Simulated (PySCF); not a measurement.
# AlCl (aluminium monochloride) at CCSD(T)/STO-6G

What is the vertical singlet–triplet gap of AlCl (aluminium monochloride) at CCSD(T)/STO-6G? 

Program for the calculation: PySCF 2.14.0.

15 further runs of the same task are left out: 4 that didn't finish, 11 set aside as unsound or not needed.

**Experimental background.**

For the free AlCl molecule, ultraviolet absorption in laser-ablated gas cooled by helium puts the A¹Π(v′=0) ← X¹Σ⁺(v=0) Q branch of Al³⁵Cl, a peak of overlapping lines, at 38237.4877 ± 0.0005 cm⁻¹ [1]. Laser-induced fluorescence in a cryogenic buffer-gas beam used the same Q transitions, at a nominal wavelength of 261.5 nm [2]. A Dunham fit to the absorption data, which cover only the 0–0 and 1–1 bands, gives a minimum-to-minimum energy Tₑ of 38253.22 ± 0.02 cm⁻¹ [1]. The Q-branch peak lies about 16 cm⁻¹ below this, chiefly because the zero-point energy is smaller in the A state.

For the A state, the fit gives harmonic frequencies ωₑ of 452.54 ± 0.05 cm⁻¹ (Al³⁵Cl) and 447.19 ± 0.05 cm⁻¹ (Al³⁷Cl) [1]; anharmonicity puts the fundamentals about 11 cm⁻¹ lower. The rotational constants Bₑ are 0.24535 ± 0.00002 and 0.23958 ± 0.00002 cm⁻¹, respectively [1]. The equilibrium bond length is reported as 2.1220 Å [1], but Bₑ implies a bond about 0.002 Å longer, so the third decimal is doubtful.

For the a³Π₁ state, two experimental Tₑ values quoted from earlier work are 24593.84 and 24855.46 cm⁻¹ [1]. Their difference is close to the zero-point energy of the triplet state, so the higher value may refer to its v=0 level, counted from the ground-state minimum, rather than to its own minimum. The same two experiments give a³Π₁–a³Π₀ splittings of 65.84 and 62.36 cm⁻¹, and a³Π₂–a³Π₁ splittings of 64.16 and 64.29 cm⁻¹ [1]; the spread is thus much larger for the lower interval.

Sources

[1] "Spectroscopy on the $A^1\Pi \leftarrow X^1\Sigma^+$ Transition of Buffer-Gas Cooled AlCl" (2021, arXiv:2105.01211)
[2] "Low Duty Cycle Pulsed UV Technique for Spectroscopy of Aluminum Monochloride" (2024, arXiv:2406.03483)

This is context; the session makes no direct comparison.

## Step 1: Starting point

The species is AlCl (2 atoms), meant as a singlet with charge 0. As SMILES, `[Al][Cl]`. The bond length is the measured one.

Bond lengths: Al1–Cl2 2.130 Å.

## Step 2: The energy at CCSD(T)/STO-6G

Input file job.py:

```python
from pyscf import gto, cc

mol = gto.M(
    atom=[
    ('Al', (0.000000, 0.000000, 0.000000)),
    ('Cl', (0.000000, 0.000000, 2.130113)),
],
    spin=0,
    max_memory=1860,
    verbose=3,
    basis='sto-6g',
)

mf = mol.RHF()
mf.conv_tol = 1e-10
mf.kernel()
if not mf.converged:
    mf = mf.newton().run(mf.mo_coeff, mf.mo_occ)

mycc = cc.CCSD(mf, frozen=10)
mycc.kernel()
e_t = mycc.ccsd_t()
e_tot = mycc.e_tot + e_t
print('E = %.10f Eh' % e_tot)
```

Launch:

```console
OMP_NUM_THREADS=1 python job.py
```

What it wrote:

```text
converged SCF energy = -699.022434493562
E(CCSD) = -699.0602134233601  E_corr = -0.03777892979800334
CCSD(T) correction = -0.000604138260000955
E = -699.0608175616 Eh
```

Wall time 0.82 s (1 thread of Arm Neoverse V2, shared host); peak memory 0.12 GiB.

## Step 3: The triplet

Input file mol.xyz:

```xyz
2
AlCl
Al     0.000000     0.000000     0.000000
Cl     0.000000     0.000000     2.130113
```

Input file calc.py:

```python
from pyscf import gto, cc

system = gto.Mole()
system.atom = 'mol.xyz'
system.spin = 2
system.verbose = 3
system.basis = 'sto-6g'
system.max_memory = 1860
system.build()

mf = system.UHF()
mf.conv_tol = 1e-10
mf.kernel()
if not mf.converged:
    mf = mf.newton().run(mf.mo_coeff, mf.mo_occ)

mycc = cc.CCSD(mf, frozen=10)
mycc.kernel()
e_t = mycc.ccsd_t()
energy = mycc.e_tot + e_t
print('E(%s) = %.9f' % ('CCSD(T)', energy))
```

Launch:

```console
OMP_NUM_THREADS=1 python calc.py
```

What it wrote:

```text
WARN: HOMO 0.217422122695417 >= LUMO -0.230713472979082

converged SCF energy = -698.880701070367  <S^2> = 2.0007488  2S+1 = 3.0004992
E(UCCSD) = -698.892549008213  E_corr = -0.01184793784553304
UCCSD(T) correction = -0.000448443569284769
E(CCSD(T)) = -698.892997452
```

Run time: 0.77 s. Hardware: 1 thread of Arm Neoverse V2, shared host; peak memory 0.12 GiB.

## Step 4: Results

Level: CCSD(T)/STO-6G, 10 core orbitals frozen.

| quantity | value |
| --- | --- |
| singlet: total energy | -699.06082 Eh |
| singlet: dipole moment (Hartree–Fock density) | 4.34 D |
| singlet: HOMO energy (Hartree–Fock orbitals) | -5.91 eV |
| singlet: LUMO energy (Hartree–Fock orbitals) | 8.72 eV |
| singlet: HOMO–LUMO gap (Hartree–Fock orbitals) | 14.63 eV |
| singlet: correlation energy (10 core orbitals frozen) | -38.4 mEh |
| singlet: (T) correction | -0.60 mEh |
| singlet: T1 diagnostic | 0.008 |
| triplet: total energy | -698.89300 Eh |
| triplet: dipole moment (Hartree–Fock density) | 5.24 D |
| triplet: HOMO energy (Hartree–Fock orbitals) (highest over α and β) | -2.28 eV |
| triplet: LUMO energy (Hartree–Fock orbitals) (lowest over α and β) | 4.88 eV |
| triplet: correlation energy (10 core orbitals frozen) | -12.3 mEh |
| triplet: (T) correction | -0.45 mEh |
| triplet: ⟨S²⟩ of the reference determinant | 2.001 |
| triplet: T1 diagnostic | 0.011 |
| vertical energy of the triplet above the singlet | 4.567 eV |

At this shape the triplet lies 4.57 eV (105 kcal/mol) above the singlet. In a minimal basis such a difference can be off by several eV, whatever the method. The triples (singlet) make up 1.6 % of the correlation energy. The triples (triplet) make up 3.6 % of the correlation energy.
